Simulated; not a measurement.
Lattice thermal conductivity (direction average) of ZnS in the zinc blende structure from a three-phonon Boltzmann calculation with natural isotopes, PBE; third-order constants from a 54-atom supercell out to 5.0 Å, harmonic mesh 6×6×6, k mesh 6×6×6, scattering mesh 17×17×17. Another polymorph of this substance is known too; which is more stable was not tested here. Dynamical quadrupoles are not included in the interpolation of the phonons between the solved wave vectors. Unless called populations, κ holds the coherence term between modes besides the Boltzmann populations.

```
T (K)  κ (W/m/K)
-----  ---------
200         56.5
250         44.2
300         36.6
400         27.5
500         22.2
600         18.6
800            ?
```

### Question
Fit a power law y = A x^b to κ (y) against T (x) over the rows shown, predict the withheld row, and say how far to trust it.

### Answer
With u = ln x and v = ln y, the means are 5.854 and 3.460, Σ(u−ū)(v−v̄) = -0.8907 and Σ(u−ū)² = 0.8856, so the slope is -1.01 and the intercept 9.348. The largest residual of the fit is 0.83. At x = 800 it predicts 13.8; the computed value is 14.2, so the extrapolation misses by -0.4 (-2.8 %). The form of the fit is imposed, not derived, and one withheld row is a single test of it.

Computed at 300 K against measurement: lattice thermal conductivity 36.6 computed, 27 measured W/(m K) (+36 %; Cormac Toher, Corey Oses, Jose J. Plata et al., Physical Review Materials (2017), arXiv:1611.05714).  

Four-phonon, boundary and defect scattering are left out; adding them would lower the computed value.

The crystal is held in this phase throughout; melting and phase transitions are not modelled.
